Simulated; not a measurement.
Chalcopyrite ZnGeP2 was calculated with r²SCAN0 (plane waves, PAW).

Numerical settings: plane-wave cutoff 520 eV, 6×6×6 k mesh, Fermi–Dirac smearing 0.01 eV, scalar-relativistic PAW data made under PBE.

Cell (measured lattice):

```cif
data_Ge2P4Zn2
_chemical_formula_sum 'Zn2 Ge2 P4'
_space_group_name_H-M_alt 'P 1'
_space_group_IT_number 1
_cell_length_a 6.60165
_cell_length_b 6.60165
_cell_length_c 6.60165
_cell_angle_alpha 131.146
_cell_angle_beta 131.146
_cell_angle_gamma 71.581
loop_
_space_group_symop_operation_xyz
  'x, y, z'
loop_
_atom_site_label
_atom_site_type_symbol
_atom_site_fract_x
_atom_site_fract_y
_atom_site_fract_z
_atom_site_occupancy
Zn1 Zn 0.00000 0.00000 0.00000 1
Zn2 Zn 0.75000 0.25000 0.50000 1
Ge1 Ge 0.50000 0.50000 0.00000 1
Ge2 Ge 0.25000 0.75000 0.50000 1
P1 P 0.87500 0.87283 0.49783 1
P2 P 0.12717 0.62500 0.00217 1
P3 P 0.37500 0.37717 0.50217 1
P4 P 0.62283 0.12500 0.99783 1
```

Question: Give the computed band gap and smallest direct gap on the k points sampled.

Answer: 
* **band gap**: 2.62 eV (indirect)
* **smallest direct gap on the k points sampled**: 2.76 eV

Measured, for comparison: band gap 2.05 eV (temperature not stated, no zero-point or thermal correction, pseudodirect, our sources range from 1.80 to 2.20; as tabulated in Rashkeev et al. (1999), arXiv:cond-mat/9809378).

Note: cell and atoms aren't relaxed at this level (largest force component 0.40 eV/Å, pressure -1.0 GPa).

Spin–orbit coupling is not included.

Computed values are for the static lattice.

The program is an electronic-structure code.
